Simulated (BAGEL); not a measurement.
# C4H4S (thiophene): PBE0/def2-SVP (density fitting with cc-pvqz-jkfit)

Aim: the energy change on altering one bond length of C4H4S (thiophene) at PBE0/def2-SVP (density fitting with cc-pvqz-jkfit), from 2 runs. 

The calculation is run with BAGEL 1.2.2.

1 further run of the same task is left out (set aside as unsound or not needed). Runs told in other sessions of the task aren't counted.

**Experimental background.**

From NIST CCCBDB, for the gas: dipole moment 0.55 D.

The results are compared with them further down.

## (1) Starting point

The species is C4H4S (9 atoms), meant as a singlet with charge 0. SMILES: `c1ccsc1`. Geometry: relaxed at PBE0-D4/def2-TZVP.

Bond lengths: C1–C2 1.417 Å, C2–C3 1.364 Å, C3–S4 1.705 Å, C1–C5 1.364 Å, S4–C5 1.705 Å, C1–H6 1.082 Å, C2–H7 1.082 Å, C3–H8 1.079 Å, C5–H9 1.079 Å. Some angles: C1–C2–C3 112.4°, C2–C1–C5 112.4°, C2–C3–S4 111.4°, C3–S4–C5 92.3°, C1–C5–S4 111.4°, C1–C2–H7 124.1°, C3–C2–H7 123.4°, C2–C1–H6 124.2°, C5–C1–H6 123.4°, C2–C3–H8 128.2°.

## (2) A single-point energy at PBE0/def2-SVP (density fitting with cc-pvqz-jkfit)

dft.json

```json
{ "bagel": [

{
  "title": "molecule",
  "basis": "svp",
  "df_basis": "cc-pvqz-jkfit",
  "angstrom": true,
  "geometry": [
    { "atom": "C", "xyz": [    0.186540,    0.976610,    0.011980 ] },
    { "atom": "C", "xyz": [    0.967950,   -0.201570,    0.105640 ] },
    { "atom": "C", "xyz": [    0.212410,   -1.334510,    0.033830 ] },
    { "atom": "S", "xyz": [   -1.442710,   -0.968540,   -0.146990 ] },
    { "atom": "C", "xyz": [   -1.143300,    0.709570,   -0.128670 ] },
    { "atom": "H", "xyz": [    0.592310,    1.978910,    0.047300 ] },
    { "atom": "H", "xyz": [    2.043620,   -0.209320,    0.221250 ] },
    { "atom": "H", "xyz": [    0.542160,   -2.361140,    0.077720 ] },
    { "atom": "H", "xyz": [   -1.958980,    1.409980,   -0.222080 ] }
  ]
},
{
  "title": "ks",
  "xc_func": "pbe0"
},
{
  "title": "print",
  "file": "orbitals.molden",
  "orbitals": true
}

]}
```

Run with:

```sh
$ BAGEL_NUM_THREADS=1 BAGEL dft.json > dft.out
```

Output:

```text
* using 1 threads per process

  ===============================================================
  ===============================================================

  *** Geometry ***

  { "atom" : "C", "xyz" : [      0.352510,      1.845525,      0.022639 ] },
  { "atom" : "C", "xyz" : [      1.829160,     -0.380912,      0.199631 ] },
  { "atom" : "C", "xyz" : [      0.401397,     -2.521858,      0.063929 ] },
  { "atom" : "S", "xyz" : [     -2.726327,     -1.830275,     -0.277771 ] },
  { "atom" : "C", "xyz" : [     -2.160524,      1.340893,     -0.243151 ] },
  { "atom" : "H", "xyz" : [      1.119304,      3.739598,      0.089384 ] },
  { "atom" : "H", "xyz" : [      3.861882,     -0.395557,      0.418102 ] },
  { "atom" : "H", "xyz" : [      1.024534,     -4.461908,      0.146870 ] },
  { "atom" : "H", "xyz" : [     -3.701936,      2.664476,     -0.419670 ] },

  Number of auxiliary basis functions:      776

  Since a DF basis is specified, we compute 2- and 3-index integrals:
    o Being stored without compression. Storage requirement is 0.055 GB

  Number of basis functions:       94
  Number of electrons      :       44

    * METHOD: MOLECULE                             0.77

  *** Kohn-Sham DFT ***

    * Removing 18543 points whose weight is below 1.00e-10
    * Grid points: 115611

  === Nuclear Repulsion ===
   203.8798328789

       - DIIS with orbital gradients will be used.

  === KS iteration (pbe0 / svp) ===
      0       -516.58582844          0.14595870           0.62
      1       -512.62143205          0.17585940           0.58
      2       -499.14473007          0.17852599           0.58
      3       -541.32348219          0.11714124           0.58
      4       -548.27737919          0.07727033           0.57
      5       -552.30303418          0.01359230           0.55
      6       -552.37229478          0.01164046           0.55
      7       -552.44111641          0.00338250           0.56
      8       -552.44694308          0.00077998           0.56
      9       -552.44725630          0.00005943           0.56
     10       -552.44725898          0.00001666           0.56
     11       -552.44725918          0.00000438           0.55
     12       -552.44725919          0.00000189           0.55
     13       -552.44725920          0.00000044           0.55
     14       -552.44725920          0.00000030           0.56
     15       -552.44725920          0.00000004           0.56
     16       -552.44725920          0.00000002           0.56
     17       -552.44725920          0.00000001           0.57
    * SCF iteration converged.

    * Permanent dipole moment:
           (   -0.146023,    -0.098019,    -0.014885) a.u.

    * METHOD: KS                                  10.94

    * METHOD: PRINT                                0.02

  ===============================================================
```

It took 12 s on 1 thread of Arm Neoverse V1, shared host; peak memory 0.52 GiB.

## (3) The distorted shape

input.json

```json
{ "bagel": [

{
  "title": "molecule",
  "basis": "svp",
  "df_basis": "cc-pvqz-jkfit",
  "angstrom": true,
  "geometry": [
    { "atom": "C", "xyz": [      -0.300394,      -0.226174,      -0.030405 ] },
    { "atom": "C", "xyz": [       0.481016,      -1.404354,       0.063255 ] },
    { "atom": "C", "xyz": [      -0.274524,      -2.537294,      -0.008555 ] },
    { "atom": "S", "xyz": [      -1.929644,      -2.171324,      -0.189375 ] },
    { "atom": "C", "xyz": [      -1.630234,      -0.493214,      -0.171055 ] },
    { "atom": "H", "xyz": [       0.592310,       1.978910,       0.047300 ] },
    { "atom": "H", "xyz": [       1.556686,      -1.412104,       0.178865 ] },
    { "atom": "H", "xyz": [       0.055226,      -3.563924,       0.035335 ] },
    { "atom": "H", "xyz": [      -2.445914,       0.207196,      -0.264465 ] }
  ]
},

{
  "title": "ks",
  "xc_func": "pbe0"
},

{
  "title": "print",
  "file": "orbitals.molden",
  "orbitals": true
}

]}
```

Run with:

```sh
$ BAGEL_NUM_THREADS=1 BAGEL input.json > input.out
```

Output:

```text
* using 1 threads per process

  ===============================================================
  ===============================================================

  *** Geometry ***

  { "atom" : "C", "xyz" : [     -0.567662,     -0.427407,     -0.057457 ] },
  { "atom" : "C", "xyz" : [      0.908989,     -2.653844,      0.119535 ] },
  { "atom" : "C", "xyz" : [     -0.518775,     -4.794791,     -0.016167 ] },
  { "atom" : "S", "xyz" : [     -3.646499,     -4.103208,     -0.357867 ] },
  { "atom" : "C", "xyz" : [     -3.080696,     -0.932039,     -0.323247 ] },
  { "atom" : "H", "xyz" : [      1.119304,      3.739598,      0.089384 ] },
  { "atom" : "H", "xyz" : [      2.941710,     -2.668490,      0.338006 ] },
  { "atom" : "H", "xyz" : [      0.104362,     -6.734840,      0.066773 ] },
  { "atom" : "H", "xyz" : [     -4.622108,      0.391544,     -0.499766 ] },

  Number of auxiliary basis functions:      776

  Since a DF basis is specified, we compute 2- and 3-index integrals:
    o Being stored without compression. Storage requirement is 0.055 GB

  Number of basis functions:       94
  Number of electrons      :       44

    * METHOD: MOLECULE                             0.76

  *** Kohn-Sham DFT ***

    * Removing 17462 points whose weight is below 1.00e-10
    * Grid points: 116692

  === Nuclear Repulsion ===
   200.2537134602

       - DIIS with orbital gradients will be used.

  === KS iteration (pbe0 / svp) ===
      0       -516.53708968          0.14349424           0.60
      1       -513.92508469          0.16370912           0.57
      2       -500.88651304          0.17947328           0.57
      3       -541.55805018          0.11131323           0.62
      4       -544.29521880          0.10072916           0.58
      5       -551.38991505          0.03325969           0.58
      6       -552.03158014          0.01261103           0.58
      7       -551.97072248          0.01620959           0.57
      8       -552.24961956          0.00287314           0.59
      9       -552.25254995          0.00166855           0.60
     10       -552.25432870          0.00040997           0.57
     11       -552.25441915          0.00021351           0.59
     12       -552.25444486          0.00005073           0.58
     13       -552.25444432          0.00006559           0.59
     14       -552.25444755          0.00000744           0.58
     15       -552.25444761          0.00000433           0.58
     16       -552.25444763          0.00000086           0.62
     17       -552.25444763          0.00000044           0.59
     18       -552.25444763          0.00000016           0.57
     19       -552.25444763          0.00000013           0.58
     20       -552.25444763          0.00000009           0.57
     21       -552.25444763          0.00000002           0.58
     22       -552.25444763          0.00000001           0.58
    * SCF iteration converged.

    * Permanent dipole moment:
           (    0.064177,     0.407359,     0.003525) a.u.

    * METHOD: KS                                  14.19

    * METHOD: PRINT                                0.02

  ===============================================================
```

Wall time 15 s (1 thread of Arm Neoverse V1, shared host); peak memory 0.53 GiB.

## (4) Summary of results

Level: PBE0/def2-SVP (density fitting with cc-pvqz-jkfit).

```
                                                         quantity          value
                                        first shape: total energy  -552.44726 Eh
                                       first shape: dipole moment         0.45 D
                                         first shape: HOMO energy       -6.88 eV
                                         first shape: LUMO energy       -0.22 eV
                                       first shape: HOMO–LUMO gap        6.66 eV
                                    distorted shape: total energy  -552.25445 Eh
                                   distorted shape: dipole moment         1.05 D
                                     distorted shape: HOMO energy       -7.21 eV
                                     distorted shape: LUMO energy       -3.50 eV
                                   distorted shape: HOMO–LUMO gap        3.71 eV
energy change with the C1–H6 bond stretched from 1.082 to 2.380 Å       5.247 eV
```

**Reading.** One bond (distorted shape) is far stretched, which a spin-restricted single reference describes badly; a broken-symmetry solution may lie lower. With the C1–H6 bond stretched from 1.082 to 2.380 Å the energy rises by 5.25 eV (121 kcal/mol). The first shape isn't relaxed at this level, so the change isn't measured from a minimum. A restricted reference can't describe the breaking bond well at this length. Experiment gives 0.55 D for the dipole moment (NIST CCCBDB), so the computed value is 0.10 D (18 %) too low.
